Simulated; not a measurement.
Results of r²SCAN (plane waves, PAW) for spinel CdIn2S4.

Numerical settings: plane-wave cutoff 560 eV, 6×6×6 k mesh, Fermi–Dirac smearing 0.01 eV, scalar-relativistic PAW data made under PBE.

Results at a series of volumes:

```csv
V (Å³/atom),E − E_lowest (meV/atom),P (GPa)
22.306,9.25,3.31
22.771,2.23,1.56
23.236,0.00,0.01
23.700,2.04,-1.39
24.165,7.90,-2.63
```

### Question
Estimate the bulk modulus and its pressure derivative from these points.

### Answer
V0 = 23.237 Å³/atom, B0 = 73.6 GPa, B′ = 4.6 (fit to the energies at full precision).

Shape and atoms are relaxed at each volume.

Measured, for comparison: bulk modulus 78 GPa (temperature not stated, no zero-point or thermal correction, high-pressure X-ray diffraction (their note d); as tabulated in Krasnenko and Brik (2014), arXiv:1310.3228); equilibrium volume per atom 22.73 Å³/atom (temperature not stated, no zero-point or thermal correction; as tabulated in Krasnenko and Brik (2014), arXiv:1310.3228). Computed less measured: bulk modulus -6 %, equilibrium volume per atom +2.2 %.

Spin–orbit coupling is not included.
